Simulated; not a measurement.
# AlPNH (triplet): PBE, revPBE, r2SCAN, PBE0, B3LYP over vertical spin and charge gaps and displaced geometries, cc-pVDZ

How well do these functionals follow the top wave-function level for AlPNH (triplet) over vertical spin and charge gaps and displaced geometries?

The runs use an electronic-structure code, Gaussian basis; cc-pVDZ, all electrons in the functionals.

Plan: PBE, revPBE, r2SCAN, PBE0, B3LYP, at charge 0, triplet; charge 0, singlet; charge 0, quintet; charge 1, doublet; charge 1, quartet; displaced geometry v1; displaced geometry v2 (not every functional at every point).

25 further runs of the same task are left out: 5 for a known fault of the program, 7 that didn't finish, 13 set aside as unsound or not needed.

### Step 1. The system

The geometry is a PBE0/def2-TZVP stationary point (not a proven minimum).

4 atoms, charge 0, spin multiplicity 3.

Atoms are counted from 1 here; the program's logs count them from 0.

Bond lengths: Al1–N3 1.841 Å, P2–N3 1.689 Å, N3–H4 1.016 Å. Angles: Al1–N3–P2 119.9°, Al1–N3–H4 124.3°, P2–N3–H4 115.8°.

No dispersion term is added. B3LYP takes the VWN-RPA correlation.

The geometry shown and the zero of energy belong to the point charge 0, triplet. The yardstick, UCCSDT(Q), and other wave-function levels (R restricted, U unrestricted, valence and pair active spaces) come from earlier runs.

### Step 2. PBE, charge 0, triplet

in.yaml reads:

```yaml
crystal:
  periodic: [false, false, false]
  atoms:
    - {symbol: Al, position_ang: [0.000000, 0.194411, 1.631818]}
    - {symbol: P, position_ang: [0.000000, 0.196128, -1.425444]}
    - {symbol: N, position_ang: [0.000000, -0.686115, 0.014898]}
    - {symbol: H, position_ang: [0.000000, -1.696652, -0.085591]}
basis:
  gaussian: {orbitals: cc-pVDZ}
magnetization: {spin_polarized: true, initial_magnetization: 2}
hamiltonian: {xc: {name: PBE}}
output: {orbitals: {seedname: orbitals}}
```

Launch:

```sh
dft run in.yaml --threads 1 --pin off --events-out ev --progress --plain --max-ram 2393MiB
```

Standard output, shortened:

```text
Functional definition: PBE
  name "PBE"
  cite "Perdew, Burke & Ernzerhof, Phys. Rev. Lett. 77, 3865 (1996) doi:10.1103/PhysRevLett.77.3865"
  parent pbe
[...]
554 factors; integrals over basis functions are off by at most 1.4e-3 eV
[...]
mean field -17380.90384903 eV, -638.7364352520 hartree, gradient 4.4e-5 eV, S^2 2.004970; 5 other end points of the search recorded, 0 dependent functions left out
reference -17380.90388223 eV, -638.7364364722 hartree; 19, 17 occupied and 36, 38 virtual orbitals, 554 factors
Total energy: -17380.90388223 eV, -638.7364364722 hartree
```

Wall time 4.5 s (1 thread of Arm Neoverse V1, shared host).

From the report: ⟨S²⟩ of the determinant 2.005 (pure triplet: 2.00).

### Step 3. PBE, charge 0, singlet

Changes to in.yaml since step 2:

```diff
@@ -9,3 +9,3 @@
   gaussian: {orbitals: cc-pVDZ}
-magnetization: {spin_polarized: true, initial_magnetization: 2}
+magnetization: {spin_polarized: true, initial_magnetization: 0}
 hamiltonian: {xc: {name: PBE}}
```

The command is unchanged.

Standard output, shortened:

```text
Functional definition: PBE
  name "PBE"
  cite "Perdew, Burke & Ernzerhof, Phys. Rev. Lett. 77, 3865 (1996) doi:10.1103/PhysRevLett.77.3865"
  parent pbe
[...]
554 factors; integrals over basis functions are off by at most 1.4e-3 eV
[...]
mean field -17380.90547937 eV, -638.7364951660 hartree, gradient 3.0e-5 eV, S^2 0.666783; 11 other end points of the search recorded, 0 dependent functions left out
reference -17380.90551108 eV, -638.7364963314 hartree; 18, 18 occupied and 37, 37 virtual orbitals, 554 factors
Total energy: -17380.90551108 eV, -638.7364963314 hartree
```

Run time: 12 s. Hardware: 1 thread of Arm Neoverse V1, shared host.

From the report: ⟨S²⟩ of the determinant 0.667 (pure singlet: 0.00). The determinant is far from a pure spin state, so its energy mixes those of several spin states (harmless only where they are near-degenerate, as at dissociation).

From charge 0, triplet: 0.0 kcal/mol.

### Step 4. PBE, charge 0, quintet

Changes to in.yaml since step 3:

```diff
@@ -9,3 +9,3 @@
   gaussian: {orbitals: cc-pVDZ}
-magnetization: {spin_polarized: true, initial_magnetization: 0}
+magnetization: {spin_polarized: true, initial_magnetization: 4}
 hamiltonian: {xc: {name: PBE}}
```

The command is unchanged.

Standard output, shortened:

```text
Functional definition: PBE
  name "PBE"
  cite "Perdew, Burke & Ernzerhof, Phys. Rev. Lett. 77, 3865 (1996) doi:10.1103/PhysRevLett.77.3865"
  parent pbe
[...]
554 factors; integrals over basis functions are off by at most 1.4e-3 eV
[...]
mean field -17378.33911673 eV, -638.6421830786 hartree, gradient 2.2e-5 eV, S^2 6.006344; 5 other end points of the search recorded, 0 dependent functions left out
reference -17378.33915269 eV, -638.6421844000 hartree; 20, 16 occupied and 35, 39 virtual orbitals, 554 factors
Total energy: -17378.33915269 eV, -638.6421844000 hartree
```

Wall time 4.6 s (1 thread of Arm Neoverse V1, shared host).

From the report: ⟨S²⟩ of the determinant 6.006 (pure quintet: 6.00).

From charge 0, triplet: +59.1 kcal/mol.

### Step 5. PBE, charge 1, doublet

Changes to in.yaml since step 4:

```diff
@@ -9,3 +9,4 @@
   gaussian: {orbitals: cc-pVDZ}
-magnetization: {spin_polarized: true, initial_magnetization: 4}
+total_charge: 1
+magnetization: {spin_polarized: true, initial_magnetization: 1}
 hamiltonian: {xc: {name: PBE}}
```

Launched as before.

Standard output, shortened:

```text
Functional definition: PBE
  name "PBE"
  cite "Perdew, Burke & Ernzerhof, Phys. Rev. Lett. 77, 3865 (1996) doi:10.1103/PhysRevLett.77.3865"
  parent pbe
[...]
554 factors; integrals over basis functions are off by at most 1.4e-3 eV
[...]
mean field -17373.65252097 eV, -638.4699538611 hartree, gradient 4.0e-6 eV, S^2 0.759980; 13 other end points of the search recorded, 0 dependent functions left out
reference -17373.65255179 eV, -638.4699549935 hartree; 18, 17 occupied and 37, 38 virtual orbitals, 554 factors
Total energy: -17373.65255179 eV, -638.4699549935 hartree
```

Run time: 12 s. Hardware: 1 thread of Arm Neoverse V1, shared host.

From the report: ⟨S²⟩ of the determinant 0.760 (pure doublet: 0.75).

From charge 0, triplet: +167.2 kcal/mol.

### Step 6. PBE, charge 1, quartet

Changes to in.yaml since step 5:

```diff
@@ -10,3 +10,3 @@
 total_charge: 1
-magnetization: {spin_polarized: true, initial_magnetization: 1}
+magnetization: {spin_polarized: true, initial_magnetization: 3}
 hamiltonian: {xc: {name: PBE}}
```

The command is unchanged.

Standard output, shortened:

```text
Functional definition: PBE
  name "PBE"
  cite "Perdew, Burke & Ernzerhof, Phys. Rev. Lett. 77, 3865 (1996) doi:10.1103/PhysRevLett.77.3865"
  parent pbe
[...]
554 factors; integrals over basis functions are off by at most 1.4e-3 eV
[...]
mean field -17372.44479182 eV, -638.4255706333 hartree, gradient 3.1e-5 eV, S^2 3.758128; 4 other end points of the search recorded, 0 dependent functions left out
reference -17372.44482877 eV, -638.4255719912 hartree; 19, 16 occupied and 36, 39 virtual orbitals, 554 factors
Total energy: -17372.44482877 eV, -638.4255719912 hartree
```

It took 4.2 s on 1 thread of Arm Neoverse V1, shared host.

From the report: ⟨S²⟩ of the determinant 3.758 (pure quartet: 3.75).

From charge 0, triplet: +195.1 kcal/mol.

### Step 7. PBE, displaced geometry v1

in.yaml reads:

```yaml
crystal:
  periodic: [false, false, false]
  atoms:
    - {symbol: Al, position_ang: [-0.007925, 0.193248, 1.647204]}
    - {symbol: P, position_ang: [-0.008758, 0.178823, -1.421211]}
    - {symbol: N, position_ang: [0.039206, -0.644110, -0.023483]}
    - {symbol: H, position_ang: [-0.063571, -1.717461, -0.094169]}
basis:
  gaussian: {orbitals: cc-pVDZ}
magnetization: {spin_polarized: true, initial_magnetization: 2}
hamiltonian: {xc: {name: PBE}}
output: {orbitals: {seedname: orbitals}}
```

Launched as before.

Standard output, shortened:

```text
Functional definition: PBE
  name "PBE"
  cite "Perdew, Burke & Ernzerhof, Phys. Rev. Lett. 77, 3865 (1996) doi:10.1103/PhysRevLett.77.3865"
  parent pbe
[...]
556 factors; integrals over basis functions are off by at most 9.4e-4 eV
[...]
mean field -17380.74629681 eV, -638.7306453149 hartree, gradient 5.9e-5 eV, S^2 2.005403; 4 other end points of the search recorded, 0 dependent functions left out
reference -17380.74633054 eV, -638.7306465544 hartree; 19, 17 occupied and 36, 38 virtual orbitals, 556 factors
Total energy: -17380.74633054 eV, -638.7306465544 hartree
```

It took 2.5 s on 1 thread of Arm Neoverse V1, shared host.

From the report: ⟨S²⟩ of the determinant 2.005 (pure triplet: 2.00).

From charge 0, triplet: +3.6 kcal/mol.

### Step 8. PBE, displaced geometry v2

in.yaml reads:

```yaml
crystal:
  periodic: [false, false, false]
  atoms:
    - {symbol: Al, position_ang: [0.086996, 0.196569, 1.625943]}
    - {symbol: P, position_ang: [-0.077878, 0.206659, -1.419725]}
    - {symbol: N, position_ang: [-0.001258, -0.708007, 0.012436]}
    - {symbol: H, position_ang: [0.081851, -1.773814, -0.069839]}
basis:
  gaussian: {orbitals: cc-pVDZ}
magnetization: {spin_polarized: true, initial_magnetization: 2}
hamiltonian: {xc: {name: PBE}}
output: {orbitals: {seedname: orbitals}}
```

Same command.

Standard output, shortened:

```text
Functional definition: PBE
  name "PBE"
  cite "Perdew, Burke & Ernzerhof, Phys. Rev. Lett. 77, 3865 (1996) doi:10.1103/PhysRevLett.77.3865"
  parent pbe
[...]
556 factors; integrals over basis functions are off by at most 9.3e-4 eV
[...]
mean field -17380.90035688 eV, -638.7363069181 hartree, gradient 1.6e-5 eV, S^2 2.004952; 3 other end points of the search recorded, 0 dependent functions left out
reference -17380.90039027 eV, -638.7363081449 hartree; 19, 17 occupied and 36, 38 virtual orbitals, 556 factors
Total energy: -17380.90039027 eV, -638.7363081449 hartree
```

Run time: 2.3 s. Hardware: 1 thread of Arm Neoverse V1, shared host.

From the report: ⟨S²⟩ of the determinant 2.005 (pure triplet: 2.00).

From charge 0, triplet: +0.1 kcal/mol.

### Step 9. revPBE, charge 0, triplet

in.yaml reads:

```yaml
crystal:
  periodic: [false, false, false]
  atoms:
    - {symbol: Al, position_ang: [0.000000, 0.194411, 1.631818]}
    - {symbol: P, position_ang: [0.000000, 0.196128, -1.425444]}
    - {symbol: N, position_ang: [0.000000, -0.686115, 0.014898]}
    - {symbol: H, position_ang: [0.000000, -1.696652, -0.085591]}
basis:
  gaussian: {orbitals: cc-pVDZ}
magnetization: {spin_polarized: true, initial_magnetization: 2}
hamiltonian: {xc: {name: revPBE}}
```

The command is unchanged.

Standard output, shortened:

```text
Functional definition: revPBE
  name "revPBE"
  cite "Zhang & Yang, Phys. Rev. Lett. 80, 890 (1998) doi:10.1103/PhysRevLett.80.890"
  cite "Perdew, Burke & Ernzerhof, Phys. Rev. Lett. 77, 3865 (1996) doi:10.1103/PhysRevLett.77.3865"
[...]
554 factors; integrals over basis functions are off by at most 1.4e-3 eV
[...]
mean field -17387.04344995 eV, -638.9620614242 hartree, gradient 4.2e-5 eV, S^2 2.005561; 5 other end points of the search recorded, 0 dependent functions left out
reference -17387.04349119 eV, -638.9620629398 hartree; 19, 17 occupied and 36, 38 virtual orbitals, 554 factors
Total energy: -17387.04349119 eV, -638.9620629398 hartree
```

It took 4.7 s on 1 thread of Arm Neoverse V1, shared host.

From the report: ⟨S²⟩ of the determinant 2.006 (pure triplet: 2.00).

### Step 10. revPBE, charge 1, doublet

Changes to in.yaml since step 9:

```diff
@@ -9,3 +9,4 @@
   gaussian: {orbitals: cc-pVDZ}
-magnetization: {spin_polarized: true, initial_magnetization: 2}
+total_charge: 1
+magnetization: {spin_polarized: true, initial_magnetization: 1}
 hamiltonian: {xc: {name: revPBE}}
```

Same command.

Standard output, shortened:

```text
Functional definition: revPBE
  name "revPBE"
  cite "Zhang & Yang, Phys. Rev. Lett. 80, 890 (1998) doi:10.1103/PhysRevLett.80.890"
  cite "Perdew, Burke & Ernzerhof, Phys. Rev. Lett. 77, 3865 (1996) doi:10.1103/PhysRevLett.77.3865"
[...]
554 factors; integrals over basis functions are off by at most 1.4e-3 eV
[...]
mean field -17379.81282581 eV, -638.6963408885 hartree, gradient 6.8e-6 eV, S^2 0.761465; 11 other end points of the search recorded, 0 dependent functions left out
reference -17379.81286409 eV, -638.6963422952 hartree; 18, 17 occupied and 37, 38 virtual orbitals, 554 factors
Total energy: -17379.81286409 eV, -638.6963422952 hartree
```

Wall time 12 s (1 thread of Arm Neoverse V1, shared host).

From the report: ⟨S²⟩ of the determinant 0.761 (pure doublet: 0.75).

From charge 0, triplet: +166.7 kcal/mol.

### Step 11. revPBE, charge 1, quartet

Changes to in.yaml since step 10:

```diff
@@ -10,3 +10,3 @@
 total_charge: 1
-magnetization: {spin_polarized: true, initial_magnetization: 1}
+magnetization: {spin_polarized: true, initial_magnetization: 3}
 hamiltonian: {xc: {name: revPBE}}
```

Launched as before.

Standard output, shortened:

```text
Functional definition: revPBE
  name "revPBE"
  cite "Zhang & Yang, Phys. Rev. Lett. 80, 890 (1998) doi:10.1103/PhysRevLett.80.890"
  cite "Perdew, Burke & Ernzerhof, Phys. Rev. Lett. 77, 3865 (1996) doi:10.1103/PhysRevLett.77.3865"
[...]
554 factors; integrals over basis functions are off by at most 1.4e-3 eV
[...]
mean field -17378.65717482 eV, -638.6538714979 hartree, gradient 3.2e-5 eV, S^2 3.759478; 4 other end points of the search recorded, 0 dependent functions left out
reference -17378.65722073 eV, -638.6538731850 hartree; 19, 16 occupied and 36, 39 virtual orbitals, 554 factors
Total energy: -17378.65722073 eV, -638.6538731850 hartree
```

It took 4.2 s on 1 thread of Arm Neoverse V1, shared host.

From the report: ⟨S²⟩ of the determinant 3.759 (pure quartet: 3.75).

From charge 0, triplet: +193.4 kcal/mol.

### Step 12. revPBE, displaced geometry v2

in.yaml reads:

```yaml
crystal:
  periodic: [false, false, false]
  atoms:
    - {symbol: Al, position_ang: [0.086996, 0.196569, 1.625943]}
    - {symbol: P, position_ang: [-0.077878, 0.206659, -1.419725]}
    - {symbol: N, position_ang: [-0.001258, -0.708007, 0.012436]}
    - {symbol: H, position_ang: [0.081851, -1.773814, -0.069839]}
basis:
  gaussian: {orbitals: cc-pVDZ}
magnetization: {spin_polarized: true, initial_magnetization: 2}
hamiltonian: {xc: {name: revPBE}}
```

Launched as before.

Standard output, shortened:

```text
Functional definition: revPBE
  name "revPBE"
  cite "Zhang & Yang, Phys. Rev. Lett. 80, 890 (1998) doi:10.1103/PhysRevLett.80.890"
  cite "Perdew, Burke & Ernzerhof, Phys. Rev. Lett. 77, 3865 (1996) doi:10.1103/PhysRevLett.77.3865"
[...]
556 factors; integrals over basis functions are off by at most 9.3e-4 eV
[...]
mean field -17387.04327911 eV, -638.9620551459 hartree, gradient 1.7e-5 eV, S^2 2.005521; 3 other end points of the search recorded, 0 dependent functions left out
reference -17387.04332060 eV, -638.9620566709 hartree; 19, 17 occupied and 36, 38 virtual orbitals, 556 factors
Total energy: -17387.04332060 eV, -638.9620566709 hartree
```

Run time: 2.4 s. Hardware: 1 thread of Arm Neoverse V1, shared host.

From the report: ⟨S²⟩ of the determinant 2.006 (pure triplet: 2.00).

From charge 0, triplet: 0.0 kcal/mol.

### Step 13. r2SCAN, charge 0, triplet

in.yaml reads:

```yaml
crystal:
  periodic: [false, false, false]
  atoms:
    - {symbol: Al, position_ang: [0.000000, 0.194411, 1.631818]}
    - {symbol: P, position_ang: [0.000000, 0.196128, -1.425444]}
    - {symbol: N, position_ang: [0.000000, -0.686115, 0.014898]}
    - {symbol: H, position_ang: [0.000000, -1.696652, -0.085591]}
basis:
  gaussian: {orbitals: cc-pVDZ}
magnetization: {spin_polarized: true, initial_magnetization: 2}
hamiltonian: {xc: {name: r2SCAN}}
output: {forces: true}
```

Launched as before.

Standard output:

```text
Functional definition: r2SCAN
  name "r2SCAN"
  cite "Furness, Kaplan, Ning, Perdew & Sun, J. Phys. Chem. Lett. 11, 8208 (2020) doi:10.1021/acs.jpclett.0c02405"
  cite "Furness, Kaplan, Ning, Perdew & Sun, J. Phys. Chem. Lett. 11, 9248 (2020) doi:10.1021/acs.jpclett.0c03077"
  parent r2scan
  parameter k0 = 0.174
  parameter k1 = 0.065
  parameter a1 = 4.9479
  exchange = r2scan_x(k0 = k0, k1 = k1, a1 = a1)
  correlation = r2scan_c
554 factors; integrals over basis functions are off by at most 1.4e-3 eV
mean field evaluation 1: about -17381.0821 eV, gradient 4.2e1 eV
mean field evaluation 2: about -17334.8850 eV, gradient 9.0e1 eV
mean field evaluation 4: about -17388.1617 eV, gradient 4.4e0 eV
mean field evaluation 8: about -17388.3318 eV, gradient 7.0e-2 eV
mean field evaluation 16: about -17388.3319 eV, gradient 6.1e-4 eV
mean field -17388.33188356 eV, -639.0094104862 hartree, gradient 5.9e-5 eV, S^2 2.010337; 3 other end points of the search recorded, 0 dependent functions left out
the calculation of the forces begins
reference -17388.33189504 eV, -639.0094109081 hartree; 19, 17 occupied and 36, 38 virtual orbitals, 554 factors
Total energy: -17388.33189504 eV, -639.0094109081 hartree
Atom 0 at     0.000000     0.194411     1.631818 Å, force    -0.000000     0.255834     0.550061 eV/Å
Atom 1 at     0.000000     0.196128    -1.425444 Å, force    -0.000000     0.479391    -0.888768 eV/Å
Atom 2 at     0.000000    -0.686115     0.014898 Å, force     0.000000    -0.256040     0.409058 eV/Å
Atom 3 at     0.000000    -1.696652    -0.085591 Å, force    -0.000000    -0.479185    -0.070352 eV/Å
Dipole moment:    -0.000000    -0.337403     0.118998 e Å
```

Wall time 6.5 s (1 thread of Arm Neoverse V1, shared host).

From the report: ⟨S²⟩ of the determinant 2.010 (pure triplet: 2.00).

### Step 14. r2SCAN, charge 0, singlet

Changes to in.yaml since step 13:

```diff
@@ -9,3 +9,3 @@
   gaussian: {orbitals: cc-pVDZ}
-magnetization: {spin_polarized: true, initial_magnetization: 2}
+magnetization: {spin_polarized: true, initial_magnetization: 0}
 hamiltonian: {xc: {name: r2SCAN}}
```

Launched as before.

Standard output:

```text
Functional definition: r2SCAN
  name "r2SCAN"
  cite "Furness, Kaplan, Ning, Perdew & Sun, J. Phys. Chem. Lett. 11, 8208 (2020) doi:10.1021/acs.jpclett.0c02405"
  cite "Furness, Kaplan, Ning, Perdew & Sun, J. Phys. Chem. Lett. 11, 9248 (2020) doi:10.1021/acs.jpclett.0c03077"
  parent r2scan
  parameter k0 = 0.174
  parameter k1 = 0.065
  parameter a1 = 4.9479
  exchange = r2scan_x(k0 = k0, k1 = k1, a1 = a1)
  correlation = r2scan_c
554 factors; integrals over basis functions are off by at most 1.4e-3 eV
mean field evaluation 1: about -17380.8319 eV, gradient 4.1e1 eV
mean field evaluation 2: about -17337.7737 eV, gradient 8.8e1 eV
mean field evaluation 4: about -17386.8252 eV, gradient 1.1e1 eV
mean field evaluation 8: about -17387.9584 eV, gradient 9.4e-2 eV
mean field evaluation 16: about -17388.0419 eV, gradient 6.5e-1 eV
mean field evaluation 32: about -17387.9585 eV, gradient 7.6e-5 eV
mean field evaluation 64: about -17382.7658 eV, gradient 1.3e1 eV
mean field evaluation 96: about -17386.2133 eV, gradient 1.7e0 eV
mean field -17388.24258253 eV, -639.0061287337 hartree, gradient 1.3e-5 eV, S^2 0.788729; 13 other end points of the search recorded, 0 dependent functions left out
the calculation of the forces begins
reference -17388.24259397 eV, -639.0061291542 hartree; 18, 18 occupied and 37, 37 virtual orbitals, 554 factors
Total energy: -17388.24259397 eV, -639.0061291542 hartree
Atom 0 at     0.000000     0.194411     1.631818 Å, force    -0.000000     0.677271     0.503426 eV/Å
Atom 1 at     0.000000     0.196128    -1.425444 Å, force     0.000000     0.438218    -0.050174 eV/Å
Atom 2 at     0.000000    -0.686115     0.014898 Å, force    -0.000001    -0.577550    -0.335540 eV/Å
Atom 3 at     0.000000    -1.696652    -0.085591 Å, force     0.000001    -0.537938    -0.117712 eV/Å
Dipole moment:    -0.000000    -0.364739     0.115554 e Å
```

Run time: 31 s. Hardware: 1 thread of Arm Neoverse V1, shared host.

From the report: ⟨S²⟩ of the determinant 0.789 (pure singlet: 0.00). The determinant is far from a pure spin state, so its energy mixes those of several spin states (harmless only where they are near-degenerate, as at dissociation).

From charge 0, triplet: +2.1 kcal/mol.

### Step 15. r2SCAN, charge 0, quintet

Changes to in.yaml since step 14:

```diff
@@ -9,4 +9,3 @@
   gaussian: {orbitals: cc-pVDZ}
-magnetization: {spin_polarized: true, initial_magnetization: 0}
+magnetization: {spin_polarized: true, initial_magnetization: 4}
 hamiltonian: {xc: {name: r2SCAN}}
-output: {forces: true}
```

The command is unchanged.

Standard output, shortened:

```text
Functional definition: r2SCAN
  name "r2SCAN"
  cite "Furness, Kaplan, Ning, Perdew & Sun, J. Phys. Chem. Lett. 11, 8208 (2020) doi:10.1021/acs.jpclett.0c02405"
  cite "Furness, Kaplan, Ning, Perdew & Sun, J. Phys. Chem. Lett. 11, 9248 (2020) doi:10.1021/acs.jpclett.0c03077"
  parent r2scan
[...]
554 factors; integrals over basis functions are off by at most 1.4e-3 eV
[...]
mean field -17385.98916136 eV, -638.9233170333 hartree, gradient 1.0e-5 eV, S^2 6.012214; 5 other end points of the search recorded, 0 dependent functions left out
reference -17385.98917468 eV, -638.9233175229 hartree; 20, 16 occupied and 35, 39 virtual orbitals, 554 factors
Total energy: -17385.98917468 eV, -638.9233175229 hartree
```

Run time: 12 s. Hardware: 1 thread of Arm Neoverse V1, shared host.

From the report: ⟨S²⟩ of the determinant 6.012 (pure quintet: 6.00).

From charge 0, triplet: +54.0 kcal/mol.

### Step 16. r2SCAN, charge 1, doublet

Changes to in.yaml since step 15:

```diff
@@ -9,3 +9,4 @@
   gaussian: {orbitals: cc-pVDZ}
-magnetization: {spin_polarized: true, initial_magnetization: 4}
+total_charge: 1
+magnetization: {spin_polarized: true, initial_magnetization: 1}
 hamiltonian: {xc: {name: r2SCAN}}
```

Launched as before.

Standard output, shortened:

```text
Functional definition: r2SCAN
  name "r2SCAN"
  cite "Furness, Kaplan, Ning, Perdew & Sun, J. Phys. Chem. Lett. 11, 8208 (2020) doi:10.1021/acs.jpclett.0c02405"
  cite "Furness, Kaplan, Ning, Perdew & Sun, J. Phys. Chem. Lett. 11, 9248 (2020) doi:10.1021/acs.jpclett.0c03077"
  parent r2scan
[...]
554 factors; integrals over basis functions are off by at most 1.4e-3 eV
[...]
mean field -17380.82807213 eV, -638.7336505025 hartree, gradient 4.5e-6 eV, S^2 0.768697; 13 other end points of the search recorded, 0 dependent functions left out
reference -17380.82808342 eV, -638.7336509174 hartree; 18, 17 occupied and 37, 38 virtual orbitals, 554 factors
Total energy: -17380.82808342 eV, -638.7336509174 hartree
```

It took 33 s on 1 thread of Arm Neoverse V1, shared host.

From the report: ⟨S²⟩ of the determinant 0.769 (pure doublet: 0.75).

From charge 0, triplet: +173.0 kcal/mol.

[end of part 1 of 3]
